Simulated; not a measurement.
# C4H6O2: one molecule under many settings

Aim: run C4H6O2 under a spread of inputs, and see what each costs and gives.

The runs use an electronic-structure code, Gaussian basis; the settings change from run to run.

### Step 1. The relaxed structure

The geometry comes from an earlier relaxation with PBE0-D4 in a triple-zeta def2 set; it is a stationary point, not always the lowest conformer.

SMILES `O=C1CCCO1`, 12 atoms, charge 0, spin multiplicity 1.

Atoms are counted from 1 here; the program's logs count them from 0.

Bond lengths: O1–C2 1.192 Å, C2–C3 1.514 Å, C2–O6 1.353 Å, C3–C4 1.519 Å, C3–H7 1.095 Å, C3–H8 1.088 Å, C4–C5 1.524 Å, C4–H9 1.092 Å, C4–H10 1.090 Å, C5–O6 1.428 Å, C5–H11 1.095 Å, C5–H12 1.090 Å. Angles: O1–C2–C3 128.5°, O1–C2–O6 122.4°, C3–C2–O6 109.1°, C2–C3–C4 103.5°, C2–C3–H7 107.4°, C2–C3–H8 110.2°, C4–C3–H7 112.2°, C4–C3–H8 115.5°, H7–C3–H8 107.7°, C3–C4–C5 101.7°, C3–C4–H9 110.4°, C3–C4–H10 114.1°, C5–C4–H9 110.1°, C5–C4–H10 112.3°, H9–C4–H10 108.1°, C4–C5–O6 105.7°, C4–C5–H11 111.9°, C4–C5–H12 113.9° and more.

Coordinates:

```xyz
12
charge 0, multiplicity 1
O    -1.44020   -0.70768    2.06961
C    -0.86694   -0.38928    1.07406
C     0.61303   -0.47952    0.76834
C     0.78304    0.43402   -0.43301
C    -0.59808    0.36048   -1.07369
O    -1.50950    0.12614    0.00090
H     0.83519   -1.52434    0.52866
H     1.19596   -0.21136    1.64746
H     0.99240    1.45550   -0.10749
H     1.57375    0.12759   -1.11761
H    -0.67636   -0.47047   -1.78232
H    -0.90228    1.27893   -1.57493
```

### Step 2. PBEsol/def2-mTZVPP

Options: atoms shaken by 0.03 Å, density fitting with def2-universal-jkfit.

in.yaml reads:

```yaml
crystal:
  periodic: [false, false, false]
  atoms:
    - {symbol: O, position_ang: [-1.422026, -0.659101, 2.044499]}
    - {symbol: C, position_ang: [-0.872083, -0.362570, 1.067422]}
    - {symbol: C, position_ang: [0.630745, -0.431832, 0.778627]}
    - {symbol: C, position_ang: [0.789646, 0.432599, -0.467005]}
    - {symbol: C, position_ang: [-0.613328, 0.333661, -1.133793]}
    - {symbol: O, position_ang: [-1.511218, 0.129510, 0.041136]}
    - {symbol: H, position_ang: [0.844780, -1.536546, 0.536019]}
    - {symbol: H, position_ang: [1.167579, -0.268794, 1.649839]}
    - {symbol: H, position_ang: [1.035381, 1.491513, -0.054913]}
    - {symbol: H, position_ang: [1.609283, 0.148165, -1.123833]}
    - {symbol: H, position_ang: [-0.671137, -0.475253, -1.745135]}
    - {symbol: H, position_ang: [-0.920537, 1.268971, -1.569128]}
basis:
  gaussian: {orbitals: def2-mTZVPP, fitting: {mean_field: def2-universal-jkfit}}
hamiltonian: {xc: {name: PBEsol}}
output: {forces: true}
```

Launch:

```
> dft run in.yaml --threads 4 --pin off --events-out ev --progress --plain --max-ram 10444MiB
```

What it wrote, shortened:

```text
Functional definition: PBEsol
  name "PBEsol"
  cite "Perdew et al., Phys. Rev. Lett. 100, 136406 (2008) doi:10.1103/PhysRevLett.100.136406"
  cite "Perdew, Burke & Ernzerhof, Phys. Rev. Lett. 77, 3865 (1996) doi:10.1103/PhysRevLett.77.3865"
  parent pbesol
[...]
562 factors; integrals over basis functions are off by at most 8.8e-1 eV
[...]
mean field -8301.08238379 eV, -305.0591509287 hartree, gradient 5.4e-5 eV, S^2 0.000000; 0 other end points of the search recorded, 0 dependent functions left out
[...]
reference -8301.08241766 eV, -305.0591521733 hartree; 23, 23 occupied and 131, 131 virtual orbitals, 562 factors
Total energy: -8301.08241766 eV, -305.0591521733 hartree
Atom 0 at    -1.422026    -0.659101     2.044499 Å, force    -2.166631    -1.364575     4.239718 eV/Å
Atom 1 at    -0.872083    -0.362570     1.067422 Å, force     3.313713     0.480351    -1.876721 eV/Å
Atom 2 at     0.630745    -0.431832     0.778627 Å, force    -1.441076    -2.416144    -2.639645 eV/Å
Atom 3 at     0.789646     0.432599    -0.467005 Å, force     0.086354     1.561747     1.299084 eV/Å
Atom 4 at    -0.613328     0.333661    -1.133793 Å, force     0.918562     2.472825     4.228051 eV/Å
Atom 5 at    -1.511218     0.129510     0.041136 Å, force    -0.784938     0.895960    -3.187666 eV/Å
Atom 6 at     0.844780    -1.536546     0.536019 Å, force    -0.287899     0.998147     0.159161 eV/Å
Atom 7 at     1.167579    -0.268794     1.649839 Å, force     1.403282     0.909841     1.857213 eV/Å
Atom 8 at     1.035381     1.491513    -0.054913 Å, force    -0.556907    -1.129672    -0.978361 eV/Å
Atom 9 at     1.609283     0.148165    -1.123833 Å, force     0.257386    -0.174748    -0.305792 eV/Å
Atom 10 at    -0.671137    -0.475253    -1.745135 Å, force    -0.443599    -2.706362    -2.196191 eV/Å
Atom 11 at    -0.920537     1.268971    -1.569128 Å, force    -0.298248     0.472631    -0.598850 eV/Å
Dipole moment:     0.644682     0.148989    -0.688687 e Å
```

Wall time 1.1 s (4 threads of Arm Neoverse V2, shared host).

Largest force 4.983 eV/Å, dipole 4.59 D.

### Step 3. revPBE/aug-cc-pVDZ

Options: multiplicity 3.

in.yaml reads:

```yaml
crystal:
  periodic: [false, false, false]
  atoms:
    - {symbol: O, position_ang: [-1.440203, -0.707680, 2.069613]}
    - {symbol: C, position_ang: [-0.866943, -0.389282, 1.074064]}
    - {symbol: C, position_ang: [0.613029, -0.479517, 0.768341]}
    - {symbol: C, position_ang: [0.783041, 0.434023, -0.433011]}
    - {symbol: C, position_ang: [-0.598075, 0.360480, -1.073685]}
    - {symbol: O, position_ang: [-1.509500, 0.126141, 0.000902]}
    - {symbol: H, position_ang: [0.835186, -1.524337, 0.528664]}
    - {symbol: H, position_ang: [1.195962, -0.211363, 1.647461]}
    - {symbol: H, position_ang: [0.992397, 1.455497, -0.107492]}
    - {symbol: H, position_ang: [1.573752, 0.127589, -1.117613]}
    - {symbol: H, position_ang: [-0.676362, -0.470470, -1.782323]}
    - {symbol: H, position_ang: [-0.902284, 1.278930, -1.574931]}
basis:
  gaussian: {orbitals: aug-cc-pVDZ}
magnetization: {spin_polarized: true, initial_magnetization: 2}
hamiltonian: {xc: {name: revPBE}}
output: {forces: true}
```

The command is unchanged.

What it wrote, shortened:

```text
Functional definition: revPBE
  name "revPBE"
  cite "Zhang & Yang, Phys. Rev. Lett. 80, 890 (1998) doi:10.1103/PhysRevLett.80.890"
  cite "Perdew, Burke & Ernzerhof, Phys. Rev. Lett. 77, 3865 (1996) doi:10.1103/PhysRevLett.77.3865"
[...]
1642 factors; their error is unknown
[...]
mean field -8333.63844926 eV, -306.2555642675 hartree, gradient 2.1e-5 eV, S^2 2.003752; 8 other end points of the search recorded, 0 dependent functions left out
[...]
reference -8333.63855811 eV, -306.2555682673 hartree; 24, 22 occupied and 168, 170 virtual orbitals, 1642 factors
Total energy: -8333.63855811 eV, -306.2555682673 hartree
Atom 0 at    -1.440203    -0.707680     2.069613 Å, force    -4.046154    -2.600116     7.457718 eV/Å
Atom 1 at    -0.866943    -0.389282     1.074064 Å, force     5.259988     2.373724    -5.945350 eV/Å
Atom 2 at     0.613029    -0.479517     0.768341 Å, force     0.009587    -0.528601     0.738822 eV/Å
Atom 3 at     0.783041     0.434023    -0.433011 Å, force    -0.449320     0.569572     0.093094 eV/Å
Atom 4 at    -0.598075     0.360480    -1.073685 Å, force     0.316292    -0.365895    -0.051843 eV/Å
Atom 5 at    -1.509500     0.126141     0.000902 Å, force    -2.621950     1.234607    -1.871873 eV/Å
Atom 6 at     0.835186    -1.524337     0.528664 Å, force     0.633982    -1.030773    -0.273447 eV/Å
Atom 7 at     1.195962    -0.211363     1.647461 Å, force     0.577277     0.180229     0.469612 eV/Å
Atom 8 at     0.992397     1.455497    -0.107492 Å, force     0.118231     0.398097     0.173425 eV/Å
Atom 9 at     1.573752     0.127589    -1.117613 Å, force     0.473772    -0.344661    -0.255811 eV/Å
Atom 10 at    -0.676362    -0.470470    -1.782323 Å, force     0.004362    -0.354777    -0.329365 eV/Å
Atom 11 at    -0.902284     1.278930    -1.574931 Å, force    -0.276066     0.468594    -0.204981 eV/Å
Dipole moment:     0.400362     0.220262    -0.429828 e Å
```

It took 10 s on 4 threads of Arm Neoverse V2, shared host.

Largest force 8.874 eV/Å, dipole 3.01 D, ⟨S²⟩ 2.004.

### Step 4. r2SCANh/def2-SVP

Options: a point charge of 0.50 e beside it, D4 dispersion.

Changes to in.yaml since step 3:

```diff
@@ -16,5 +16,4 @@
 basis:
-  gaussian: {orbitals: aug-cc-pVDZ}
-magnetization: {spin_polarized: true, initial_magnetization: 2}
-hamiltonian: {xc: {name: revPBE}}
+  gaussian: {orbitals: def2-SVP, point_charges: [{charge: 0.50, position_ang: [5.258, -0.878, -0.388]}]}
+hamiltonian: {xc: {name: r2SCANh}, dispersion: d4}
 output: {forces: true}
```

Same command.

What it wrote, shortened:

```text
Functional definition: r2SCANh
  name "r2SCANh"
  cite "Bursch, Neugebauer, Ehlert & Grimme, J. Chem. Phys. 156, 134105 (2022) doi:10.1063/5.0086040"
  cite "Furness, Kaplan, Ning, Perdew & Sun, J. Phys. Chem. Lett. 11, 8208 (2020) doi:10.1021/acs.jpclett.0c02405"
  cite "Furness, Kaplan, Ning, Perdew & Sun, J. Phys. Chem. Lett. 11, 9248 (2020) doi:10.1021/acs.jpclett.0c03077"
  parent r2scan
[...]
1150 factors; integrals over basis functions are off by at most 1.3e-3 eV
[...]
mean field -8328.81329722 eV, -306.0782432004 hartree, gradient 5.8e-5 eV, S^2 0.000000; 0 other end points of the search recorded, 0 dependent functions left out
[...]
reference -8328.81330496 eV, -306.0782434850 hartree; 23, 23 occupied and 91, 91 virtual orbitals, 1150 factors
Total energy: -8328.87559362 eV, -306.0805325508 hartree
[...]
Atom 2 at     0.613029    -0.479517     0.768341 Å, force     0.032022     0.100109    -0.191997 eV/Å
Atom 3 at     0.783041     0.434023    -0.433011 Å, force    -0.147559    -0.083442     0.140401 eV/Å
Atom 4 at    -0.598075     0.360480    -1.073685 Å, force    -0.153710    -0.013517     0.153402 eV/Å
Atom 5 at    -1.509500     0.126141     0.000902 Å, force     0.207933     0.042962    -0.143404 eV/Å
Atom 6 at     0.835186    -1.524337     0.528664 Å, force     0.023180    -0.268005    -0.041462 eV/Å
Atom 7 at     1.195962    -0.211363     1.647461 Å, force     0.122539     0.052369     0.268755 eV/Å
Atom 8 at     0.992397     1.455497    -0.107492 Å, force     0.046377     0.250248     0.079580 eV/Å
Atom 9 at     1.573752     0.127589    -1.117613 Å, force     0.194119    -0.053516    -0.229785 eV/Å
Atom 10 at    -0.676362    -0.470470    -1.782323 Å, force    -0.015808    -0.178536    -0.181039 eV/Å
Atom 11 at    -0.902284     1.278930    -1.574931 Å, force    -0.057632     0.193316    -0.149971 eV/Å
Dipole moment:     0.578096     0.167049    -0.616543 e Å
```

Wall time 2.2 s (4 threads of Arm Neoverse V2, shared host).

Largest force 0.379 eV/Å, dipole 4.14 D.

### Step 5. wB97/STO-3G

Set apart from the defaults: multiplicity 3, a grid of angular degree 11, high accuracy.

Changes to in.yaml since step 4:

```diff
@@ -16,4 +16,5 @@
 basis:
-  gaussian: {orbitals: def2-SVP, point_charges: [{charge: 0.50, position_ang: [5.258, -0.878, -0.388]}]}
-hamiltonian: {xc: {name: r2SCANh}, dispersion: d4}
-output: {forces: true}
+  gaussian: {orbitals: STO-3G, final_grid: {core_spheres: 5, valence_spheres: 4, degree: 11}}
+magnetization: {spin_polarized: true, initial_magnetization: 2}
+hamiltonian: {xc: {name: wB97}}
+accuracy: high
```

Same command.

What it wrote, shortened:

```text
Functional definition: wB97
  name "wB97"
  cite "Chai & Head-Gordon, J. Chem. Phys. 128, 084106 (2008) doi:10.1063/1.2834918"
  cite "Becke, J. Chem. Phys. 107, 8554 (1997) doi:10.1063/1.475007"
[...]
  # The coefficients of nought are those of the uniform gas.
[...]
      + integral(e_c_pw_opposite_spin*poly(b97_u_opposite, 1, cos1, cos2, cos3, cos4))
815 factors; integrals over basis functions are off by at most 4.7e-9 eV
365 factors; integrals over basis functions are off by at most 7.2e-10 eV
[...]
mean field -8227.19478714 eV, -302.3438318343 hartree, gradient 7.0e-8 eV, S^2 2.001922; 2 other end points of the search recorded, 0 dependent functions left out
reference -8227.19478693 eV, -302.3438318269 hartree; 24, 22 occupied and 12, 14 virtual orbitals, 815 factors
Total energy: -8227.19478693 eV, -302.3438318269 hartree
```

Run time: 0.9 s. Hardware: 4 threads of Arm Neoverse V2, shared host.

⟨S²⟩ 2.002.

(Part 1 of 2 ends here.)
